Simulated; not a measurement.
# Al2 (singlet): wave-function methods side by side at distance Al1–Al2 = 4.840 Å, cc-pVDZ

How much of the correlation energy of Al2 (singlet) does each wave-function method recover here?

Computed with an electronic-structure code, Gaussian basis. Level: cc-pVDZ, core rule «outside noble gas», up to 10 orbitals frozen.

Plan: UHF; CCSD(T) on RHF; CCSD(T) on UHF; BCCD(T) on RHF; CISD; CCSDT(Q) on RHF; CCSDT(Q) on UHF; CISDTQ; CCSDTQ on RHF; CASSCF and MRCISD+Q, 2 electrons in 2 orbitals; CASSCF and NEVPT2, 2 electrons in 2 orbitals; CASSCF and MRCISD+Q, 6 electrons in 8 orbitals; CASSCF and NEVPT2, 6 electrons in 8 orbitals; Full CI.

18 further runs of the same task are left out: 1 for a mislabelled method, 13 that didn't finish, 4 set aside as unsound or not needed.

## (1) The geometry

The geometry derives from a PBE0/def2-TZVP stationary point (not a proven minimum). One bond is set to the value named and the two fragments are kept rigid.

2 atoms, charge 0, spin multiplicity 1.

Atoms are counted from 1 here; the program's logs count them from 0.

No contacts short enough for the rule that draws bonds.

In the tables R marks a restricted determinant and U an unrestricted one; 'pair' is the active space of 2 electrons in 2 orbitals; 'valence' is the active space of 6 electrons in 8 orbitals; energies count from the table's Hartree-Fock row.

## (2) UHF

Contents of in.yaml:

```yaml
crystal:
  periodic: [false, false, false]
  atoms:
    - {symbol: Al, position_ang: [0.000000, 0.000000, 0.000000]}
    - {symbol: Al, position_ang: [0.000000, 0.000000, 4.840000]}
basis:
  gaussian: {orbitals: cc-pVDZ}
magnetization: {spin_polarized: true, initial_magnetization: 0}
hamiltonian: {xc: hf}
output: {orbitals: {seedname: orbitals}}
```

Started as:

```
$ dft run in.yaml --threads 1 --pin off --events-out ev --progress --plain --max-ram 2393MiB
```

Log:

```text
Functional definition: HF
  name "HF"
  cite "Fock, Z. Phys. 61, 126 (1930) doi:10.1007/BF01340294"
  parent pbe
  exchange = exact_x
  correlation = 0
364 factors; integrals over basis functions are off by at most 1.9e-4 eV
mean field evaluation 1: about -13162.0495 eV, gradient 2.0e0 eV
mean field evaluation 2: about -13162.0618 eV, gradient 2.0e0 eV
mean field evaluation 4: about -13162.1766 eV, gradient 1.8e-1 eV
mean field evaluation 8: about -13162.1777 eV, gradient 1.8e-5 eV
mean field evaluation 16: about -13162.2378 eV, gradient 3.8e-1 eV
mean field evaluation 32: about -13163.4680 eV, gradient 2.2e-2 eV
mean field evaluation 64: about -13163.4610 eV, gradient 1.7e-1 eV
mean field evaluation 96: about -13163.4708 eV, gradient 5.1e-3 eV
mean field evaluation 128: about -13163.4671 eV, gradient 2.4e-1 eV
mean field evaluation 160: about -13162.1393 eV, gradient 6.8e0 eV
mean field evaluation 192: about -13163.4689 eV, gradient 4.2e-3 eV
mean field evaluation 224: about -13162.4734 eV, gradient 7.0e0 eV
mean field evaluation 256: about -13163.3027 eV, gradient 2.3e0 eV
mean field evaluation 288: about -13163.4053 eV, gradient 5.0e-2 eV
mean field evaluation 320: about -13163.3919 eV, gradient 7.1e-1 eV
mean field evaluation 352: about -13163.4252 eV, gradient 2.5e-2 eV
mean field evaluation 384: about -13158.6854 eV, gradient 4.6e0 eV
mean field evaluation 416: about -13160.0844 eV, gradient 1.4e0 eV
mean field evaluation 448: about -13161.6773 eV, gradient 1.2e0 eV
mean field evaluation 480: about -13155.0453 eV, gradient 5.9e0 eV
mean field -13163.47144520 eV, -483.7486530898 hartree, gradient 2.3e-6 eV, S^2 1.032045; 9 other end points of the search recorded, 0 dependent functions left out
reference -13163.47144520 eV, -483.7486530898 hartree; 13, 13 occupied and 23, 23 virtual orbitals, 364 factors
Total energy: -13163.47144520 eV, -483.7486530898 hartree
```

It took 2.1 s on 1 thread of Arm Neoverse V1, shared host.

From the report: ⟨S²⟩ of the determinant 1.032 (pure singlet: 0.00). The determinant is far from a pure spin state, so its energy mixes those of several spin states (harmless only where they are near-degenerate, as at dissociation).

The unrestricted solution breaks the spin symmetry, so the restricted determinant is unstable here.

## (3) CCSD(T) on RHF

Contents of in.yaml:

```yaml
crystal:
  periodic: [false, false, false]
  atoms:
    - {symbol: Al, position_ang: [0.000000, 0.000000, 0.000000]}
    - {symbol: Al, position_ang: [0.000000, 0.000000, 4.840000]}
basis:
  gaussian: {orbitals: cc-pVDZ}
magnetization: {spin_polarized: false}
correlation: {method: ccsd_t, electrons: outside_noble_gas}
output: {forces: true}
```

The command is unchanged.

Log (excerpt; [...] marks lines left out):

```text
Functional definition: HF
  name "HF"
  cite "Fock, Z. Phys. 61, 126 (1930) doi:10.1007/BF01340294"
  parent pbe
[...]
364 factors; integrals over basis functions are off by at most 1.9e-4 eV
[...]
mean field -13162.17768437 eV, -483.7011082560 hartree, gradient 5.2e-6 eV, S^2 0.000000; 11 other end points of the search recorded, 0 dependent functions left out; unrestricted orbitals would lower it
[...]
determinant -13162.17768437 eV, -483.7011082560 hartree, with singles and doubles -13165.85514920 eV, -483.8362525959 hartree
determinant -13161.18759588 eV, -483.6647231752 hartree, with singles and doubles -13165.63515174 eV, -483.8281678385 hartree
determinant -13160.44160807 eV, -483.6373086288 hartree, with singles and doubles -13164.93766369 eV, -483.8025356252 hartree
determinant -13159.48272578 eV, -483.6020703548 hartree, with singles and doubles -13165.47709027 eV, -483.8223591866 hartree
[...]
unrestricted determinant -13163.47144520 eV, -483.7486530896 hartree, S^2 1.0320
10 core orbitals not correlated: weight in the atoms' cores, before any rotation towards them, 1.000 or more for the frozen orbitals, at most 0.000 for the correlated occupied ones
reference -13162.17768437 eV, -483.7011082560 hartree; 3, 3 occupied and 23, 23 virtual orbitals, 364 factors
second order -2.42627719 eV of doubles, -0.00000000 eV of singles
cycle   1  -2.95647434 eV  change   -7.4e-1 eV  update   1.4e-1
[...]
cycle  16  -3.67252037 eV  change    1.2e-6 eV  update   2.7e-7
perturbative correction -0.26032953 eV, -0.0095669338 hartree
WARN: these amplitudes may be one of several solutions (largest doubles amplitude 0.46, level shift 1.06 eV)
[...]
Total energy: -13166.11053427 eV, -483.8456378241 hartree
Atom 0 at     0.000000     0.000000     0.000000 Å, force    -0.000000     0.000000     0.217521 eV/Å
Atom 1 at     0.000000     0.000000     4.840000 Å, force     0.000000    -0.000000    -0.217521 eV/Å
Dipole moment:     0.000000     0.000000     0.000000 e Å
```

Run time: 3.3 s. Hardware: 1 thread of Arm Neoverse V1, shared host.

From the report: correlation -3.9328 eV; T1 0.038; largest double amplitude 0.46. The report flags that the cluster equations may have other roots.

## (4) CCSD(T) on UHF

Changes to in.yaml since step 3:

```diff
@@ -7,3 +7,3 @@
   gaussian: {orbitals: cc-pVDZ}
-magnetization: {spin_polarized: false}
+magnetization: {spin_polarized: true, initial_magnetization: 0}
 correlation: {method: ccsd_t, electrons: outside_noble_gas}
```

Launched as before.

Log (excerpt; [...] marks lines left out):

```text
Functional definition: HF
  name "HF"
  cite "Fock, Z. Phys. 61, 126 (1930) doi:10.1007/BF01340294"
  parent pbe
[...]
364 factors; integrals over basis functions are off by at most 1.9e-4 eV
[...]
mean field -13163.47144520 eV, -483.7486530898 hartree, gradient 2.1e-6 eV, S^2 1.032045; 38 other end points of the search recorded, 0 dependent functions left out
determinant -13163.47144520 eV, -483.7486530898 hartree, with singles and doubles -13166.05000419 eV, -483.8434133848 hartree
determinant -13163.46809334 eV, -483.7485299112 hartree, with singles and doubles -13166.05320254 eV, -483.8435309218 hartree
determinant -13163.42529285 eV, -483.7469570220 hartree, with singles and doubles -13166.00262415 eV, -483.8416722004 hartree
determinant -13163.40575447 eV, -483.7462389998 hartree, with singles and doubles -13165.98606470 eV, -483.8410636519 hartree
[...]
determinant -13161.71144074 eV, -483.6839741186 hartree, with singles and doubles -13165.47545461 eV, -483.8222990773 hartree
10 core orbitals not correlated: weight in the atoms' cores, before any rotation towards them, 1.000 or more for the frozen orbitals, at most 0.000 for the correlated occupied ones
reference -13163.46809334 eV, -483.7485299112 hartree; 3, 3 occupied and 23, 23 virtual orbitals, 364 factors
second order -1.68894738 eV of doubles, -0.00000000 eV of singles
cycle   1  -2.58686022 eV  change    1.9e-6 eV  update   8.2e-6
[...]
cycle  13  -2.58685478 eV  change    2.6e-7 eV  update   5.9e-7
perturbative correction -0.04494519 eV, -0.0016517052 hartree
[...]
Total energy: -13166.09989331 eV, -483.8452467763 hartree
Atom 0 at     0.000000     0.000000     0.000000 Å, force     0.000000     0.000000     0.107229 eV/Å
Atom 1 at     0.000000     0.000000     4.840000 Å, force    -0.000000    -0.000000    -0.107229 eV/Å
Dipole moment:     0.000000     0.000000    -0.000000 e Å
```

It took 13 s on 1 thread of Arm Neoverse V1, shared host.

From the report: ⟨S²⟩ of the determinant 1.022 (pure singlet: 0.00); correlation -2.6318 eV; T1 0.042; largest double amplitude 0.08. The determinant is far from a pure spin state, so its energy mixes those of several spin states (harmless only where they are near-degenerate, as at dissociation).

## (5) BCCD(T) on RHF

Contents of in.yaml:

```yaml
crystal:
  periodic: [false, false, false]
  atoms:
    - {symbol: Al, position_ang: [0.000000, 0.000000, 0.000000]}
    - {symbol: Al, position_ang: [0.000000, 0.000000, 4.840000]}
basis:
  gaussian: {orbitals: cc-pVDZ}
magnetization: {spin_polarized: false}
correlation: {method: bccd_t, electrons: outside_noble_gas}
```

Same command.

Log (excerpt; [...] marks lines left out):

```text
Functional definition: HF
  name "HF"
  cite "Fock, Z. Phys. 61, 126 (1930) doi:10.1007/BF01340294"
  parent pbe
[...]
364 factors; integrals over basis functions are off by at most 1.9e-4 eV
[...]
mean field -13162.17768437 eV, -483.7011082560 hartree, gradient 5.2e-6 eV, S^2 0.000000; 11 other end points of the search recorded, 0 dependent functions left out; unrestricted orbitals would lower it
[...]
determinant -13162.17768437 eV, -483.7011082560 hartree, with singles and doubles -13165.85514920 eV, -483.8362525959 hartree
determinant -13161.18759588 eV, -483.6647231752 hartree, with singles and doubles -13165.63515174 eV, -483.8281678385 hartree
determinant -13160.44160807 eV, -483.6373086288 hartree, with singles and doubles -13164.93766369 eV, -483.8025356252 hartree
determinant -13159.48272578 eV, -483.6020703548 hartree, with singles and doubles -13165.47709027 eV, -483.8223591866 hartree
determinant -13162.17768437 eV, -483.7011082560 hartree, with singles and doubles -13165.85020525 eV, -483.8360709092 hartree
determinant -13161.18759588 eV, -483.6647231752 hartree, with singles and doubles -13165.58259076 eV, -483.8262362580 hartree
determinant -13159.48272578 eV, -483.6020703548 hartree, with singles and doubles -13165.47877923 eV, -483.8224212545 hartree
[...]
unrestricted determinant -13163.47144520 eV, -483.7486530896 hartree, S^2 1.0320
10 core orbitals not correlated: weight in the atoms' cores, before any rotation towards them, 1.000 or more for the frozen orbitals, at most 0.000 for the correlated occupied ones
reference -13162.17768437 eV, -483.7011082560 hartree; 3, 3 occupied and 23, 23 virtual orbitals, 364 factors
second order -2.42627719 eV of doubles, -0.00000000 eV of singles
cycle   1  -3.67297035 eV  change   -4.5e-4 eV  update   1.0e-2
[...]
cycle  13  -3.66731614 eV  change    6.6e-7 eV  update   8.0e-7
perturbative correction -0.26643504 eV, -0.0097913070 hartree
WARN: these amplitudes may be one of several solutions (largest doubles amplitude 0.46, level shift 1.06 eV)
Total energy: -13166.11143555 eV, -483.8456709454 hartree
```

Run time: 3.6 s. Hardware: 1 thread of Arm Neoverse V1, shared host.

From the report: correlation -3.9338 eV; largest double amplitude 0.46. The report flags that the cluster equations may have other roots.

## (6) CISD

Changes to in.yaml since step 5:

```diff
@@ -7,3 +7,2 @@
   gaussian: {orbitals: cc-pVDZ}
-magnetization: {spin_polarized: false}
-correlation: {method: bccd_t, electrons: outside_noble_gas}
+correlation: {active_space: {ras: {orbitals: [3, 0, 23], electrons: 6, max_holes: 2, max_particles: 2}, fixed_orbitals: true}}
```

The command is unchanged.

Log:

```text
Functional definition: HF
  name "HF"
  cite "Fock, Z. Phys. 61, 126 (1930) doi:10.1007/BF01340294"
  parent pbe
  exchange = exact_x
  correlation = 0
364 factors; integrals over basis functions are off by at most 1.9e-4 eV
mean field evaluation 1: about -13162.0621 eV, gradient 2.8e0 eV
mean field evaluation 2: about -13162.0613 eV, gradient 2.8e0 eV
mean field evaluation 4: about -13162.1767 eV, gradient 2.6e-1 eV
mean field evaluation 8: about -13162.1777 eV, gradient 1.6e-6 eV
mean field evaluation 16: about -13161.1876 eV, gradient 2.3e-6 eV
mean field evaluation 32: about -13162.1722 eV, gradient 7.7e-1 eV
mean field -13162.17768437 eV, -483.7011082560 hartree, gradient 5.2e-6 eV, S^2 0.000000; 9 other end points of the search recorded, 0 dependent functions left out
reference -13162.17768437 eV, -483.7011082560 hartree; 13, 13 occupied and 23, 23 virtual orbitals, 364 factors
state -13165.43574766 eV, -483.8208398736 hartree
Total energy: -13165.43574766 eV, -483.8208398736 hartree
```

It took 0.57 s on 1 thread of Arm Neoverse V1, shared host.

From the report: 946 determinants.

## (7) CCSDT(Q) on RHF

Contents of in.yaml:

```yaml
crystal:
  periodic: [false, false, false]
  atoms:
    - {symbol: Al, position_ang: [0.000000, 0.000000, 0.000000]}
    - {symbol: Al, position_ang: [0.000000, 0.000000, 4.840000]}
basis:
  gaussian: {orbitals: cc-pVDZ}
magnetization: {spin_polarized: false}
correlation: {method: ccsdt_q, electrons: outside_noble_gas}
```

Same command.

Log (excerpt; [...] marks lines left out):

```text
Functional definition: HF
  name "HF"
  cite "Fock, Z. Phys. 61, 126 (1930) doi:10.1007/BF01340294"
  parent pbe
[...]
642 factors; integrals over basis functions are off by at most 5.1e-8 eV
[...]
mean field -13162.17767243 eV, -483.7011078173 hartree, gradient 8.5e-6 eV, S^2 0.000000; 11 other end points of the search recorded, 0 dependent functions left out; unrestricted orbitals would lower it
[...]
determinant -13162.17767243 eV, -483.7011078173 hartree, with singles and doubles -13165.85516561 eV, -483.8362531992 hartree
determinant -13161.18754890 eV, -483.6647214489 hartree, with singles and doubles -13165.63516744 eV, -483.8281684154 hartree
determinant -13160.44155559 eV, -483.6373067004 hartree, with singles and doubles -13164.93766797 eV, -483.8025357827 hartree
determinant -13159.48269947 eV, -483.6020693877 hartree, with singles and doubles -13165.47710556 eV, -483.8223597485 hartree
determinant -13162.17767243 eV, -483.7011078173 hartree, with singles and doubles -13165.85022417 eV, -483.8360716044 hartree
determinant -13161.18754890 eV, -483.6647214489 hartree, with singles and doubles -13165.58258590 eV, -483.8262360794 hartree
determinant -13159.48269947 eV, -483.6020693877 hartree, with singles and doubles -13165.47880407 eV, -483.8224221676 hartree
[...]
unrestricted determinant -13163.47145243 eV, -483.7486533553 hartree, S^2 1.0320
10 core orbitals not correlated: weight in the atoms' cores, before any rotation towards them, 1.000 or more for the frozen orbitals, at most 0.000 for the correlated occupied ones
reference -13162.17767243 eV, -483.7011078173 hartree; 3, 3 occupied and 23, 23 virtual orbitals, 642 factors
second order -2.42633525 eV of doubles, -0.00000000 eV of singles
cycle   1  -2.95650708 eV  change   -7.4e-1 eV  update   1.4e-1
[...]
cycle  23  -3.98839026 eV  change    2.6e-7 eV  update   1.9e-7
perturbative correction -0.01873203 eV, -0.0006883892 hartree
WARN: these amplitudes may be one of several solutions (largest doubles amplitude 0.56, level shift 1.06 eV)
Total energy: -13166.18479471 eV, -483.8483668451 hartree
```

Wall time 5.5 s (1 thread of Arm Neoverse V1, shared host).

From the report: correlation -4.0071 eV; T1 0.044; largest double amplitude 0.56. The report flags that the cluster equations may have other roots.

## (8) CCSDT(Q) on UHF

Changes to in.yaml since step 7:

```diff
@@ -7,3 +7,3 @@
   gaussian: {orbitals: cc-pVDZ}
-magnetization: {spin_polarized: false}
+magnetization: {spin_polarized: true, initial_magnetization: 0}
 correlation: {method: ccsdt_q, electrons: outside_noble_gas}
```

Launched as before.

Log (excerpt; [...] marks lines left out):

```text
Functional definition: HF
  name "HF"
  cite "Fock, Z. Phys. 61, 126 (1930) doi:10.1007/BF01340294"
  parent pbe
[...]
642 factors; integrals over basis functions are off by at most 5.1e-8 eV
[...]
mean field -13163.47145245 eV, -483.7486533562 hartree, gradient 2.3e-6 eV, S^2 1.032046; 38 other end points of the search recorded, 0 dependent functions left out
determinant -13163.47145245 eV, -483.7486533562 hartree, with singles and doubles -13166.05002799 eV, -483.8434142594 hartree
determinant -13163.46810117 eV, -483.7485301989 hartree, with singles and doubles -13166.05322723 eV, -483.8435318294 hartree
determinant -13163.42530322 eV, -483.7469574032 hartree, with singles and doubles -13166.00265097 eV, -483.8416731862 hartree
determinant -13163.40576490 eV, -483.7462393831 hartree, with singles and doubles -13165.98609214 eV, -483.8410646603 hartree
[...]
determinant -13162.29540070 eV, -483.7054342515 hartree, with singles and doubles -13165.68703216 eV, -483.8300744088 hartree
determinant -13161.98969678 eV, -483.6941998395 hartree, with singles and doubles -13165.52812421 eV, -483.8242346491 hartree
determinant -13161.71148023 eV, -483.6839755701 hartree, with singles and doubles -13165.47549865 eV, -483.8223006957 hartree
10 core orbitals not correlated: weight in the atoms' cores, before any rotation towards them, 1.000 or more for the frozen orbitals, at most 0.000 for the correlated occupied ones
reference -13163.46810117 eV, -483.7485301989 hartree; 3, 3 occupied and 23, 23 virtual orbitals, 642 factors
second order -1.68897340 eV of doubles, -0.00000000 eV of singles
cycle   1  -2.24250395 eV  change   -5.5e-1 eV  update   9.0e-2
[...]
cycle   8  -2.69431695 eV  change    4.6e-9 eV  update   5.4e-7
perturbative correction -0.01992878 eV, -0.0007323690 hartree
Total energy: -13166.18234689 eV, -483.8482768894 hartree
```

Run time: 28 s. Hardware: 1 thread of Arm Neoverse V1, shared host.

From the report: ⟨S²⟩ of the determinant 1.022 (pure singlet: 0.00); correlation -2.7142 eV; T1 0.129; largest double amplitude 0.30. The determinant is far from a pure spin state, so its energy mixes those of several spin states (harmless only where they are near-degenerate, as at dissociation).

## (9) CISDTQ

Contents of in.yaml:

```yaml
crystal:
  periodic: [false, false, false]
  atoms:
    - {symbol: Al, position_ang: [0.000000, 0.000000, 0.000000]}
    - {symbol: Al, position_ang: [0.000000, 0.000000, 4.840000]}
basis:
  gaussian: {orbitals: cc-pVDZ}
correlation: {active_space: {ras: {orbitals: [3, 0, 23], electrons: 6, max_holes: 4, max_particles: 4}, fixed_orbitals: true}}
```

Same command.

Log:

```text
Functional definition: HF
  name "HF"
  cite "Fock, Z. Phys. 61, 126 (1930) doi:10.1007/BF01340294"
  parent pbe
  exchange = exact_x
  correlation = 0
364 factors; integrals over basis functions are off by at most 1.9e-4 eV
mean field evaluation 1: about -13162.0621 eV, gradient 2.8e0 eV
mean field evaluation 2: about -13162.0613 eV, gradient 2.8e0 eV
mean field evaluation 4: about -13162.1767 eV, gradient 2.6e-1 eV
mean field evaluation 8: about -13162.1777 eV, gradient 1.6e-6 eV
mean field evaluation 16: about -13161.1876 eV, gradient 2.3e-6 eV
mean field evaluation 32: about -13162.1722 eV, gradient 7.7e-1 eV
mean field -13162.17768437 eV, -483.7011082560 hartree, gradient 5.2e-6 eV, S^2 0.000000; 9 other end points of the search recorded, 0 dependent functions left out
reference -13162.17768437 eV, -483.7011082560 hartree; 13, 13 occupied and 23, 23 virtual orbitals, 364 factors
state -13166.14457401 eV, -483.8468887615 hartree
Total energy: -13166.14457401 eV, -483.8468887615 hartree
```

It took 3.2 s on 1 thread of Arm Neoverse V1, shared host.

From the report: 117,805 determinants.

## (10) CCSDTQ on RHF

Contents of in.yaml:

```yaml
crystal:
  periodic: [false, false, false]
  atoms:
    - {symbol: Al, position_ang: [0.000000, 0.000000, 0.000000]}
    - {symbol: Al, position_ang: [0.000000, 0.000000, 4.840000]}
basis:
  gaussian: {orbitals: cc-pVDZ}
magnetization: {spin_polarized: false}
correlation: {method: ccsdtq, electrons: outside_noble_gas}
```

Launched as before.

Log (excerpt; [...] marks lines left out):

```text
Functional definition: HF
  name "HF"
  cite "Fock, Z. Phys. 61, 126 (1930) doi:10.1007/BF01340294"
  parent pbe
[...]
642 factors; integrals over basis functions are off by at most 5.1e-8 eV
[...]
mean field -13162.17767243 eV, -483.7011078173 hartree, gradient 8.5e-6 eV, S^2 0.000000; 11 other end points of the search recorded, 0 dependent functions left out; unrestricted orbitals would lower it
[...]
determinant -13162.17767243 eV, -483.7011078173 hartree, with singles and doubles -13165.85516561 eV, -483.8362531992 hartree
determinant -13161.18754890 eV, -483.6647214489 hartree, with singles and doubles -13165.63516744 eV, -483.8281684154 hartree
determinant -13160.44155559 eV, -483.6373067004 hartree, with singles and doubles -13164.93766797 eV, -483.8025357827 hartree
determinant -13159.48269947 eV, -483.6020693877 hartree, with singles and doubles -13165.47710556 eV, -483.8223597485 hartree
determinant -13162.17767243 eV, -483.7011078173 hartree, with singles and doubles -13165.85022417 eV, -483.8360716044 hartree
determinant -13161.18754890 eV, -483.6647214489 hartree, with singles and doubles -13165.58258590 eV, -483.8262360794 hartree
determinant -13159.48269947 eV, -483.6020693877 hartree, with singles and doubles -13165.47880407 eV, -483.8224221676 hartree
[...]
unrestricted determinant -13163.47145243 eV, -483.7486533553 hartree, S^2 1.0320
10 core orbitals not correlated: weight in the atoms' cores, before any rotation towards them, 1.000 or more for the frozen orbitals, at most 0.000 for the correlated occupied ones
reference -13162.17767243 eV, -483.7011078173 hartree; 3, 3 occupied and 23, 23 virtual orbitals, 642 factors
second order -2.42633525 eV of doubles, -0.00000000 eV of singles
cycle   1  -2.95650708 eV  change   -7.4e-1 eV  update   1.4e-1
[...]
cycle  27  -4.01159459 eV  change    2.4e-8 eV  update   2.6e-7
WARN: these amplitudes may be one of several solutions (largest doubles amplitude 0.56, level shift 1.06 eV)
Total energy: -13166.18926702 eV, -483.8485311994 hartree
```

It took 18 s on 1 thread of Arm Neoverse V1, shared host.

From the report: correlation -4.0116 eV; T1 0.043; largest double amplitude 0.56. The report flags that the cluster equations may have other roots.

(Continued in part 2 of 2.)
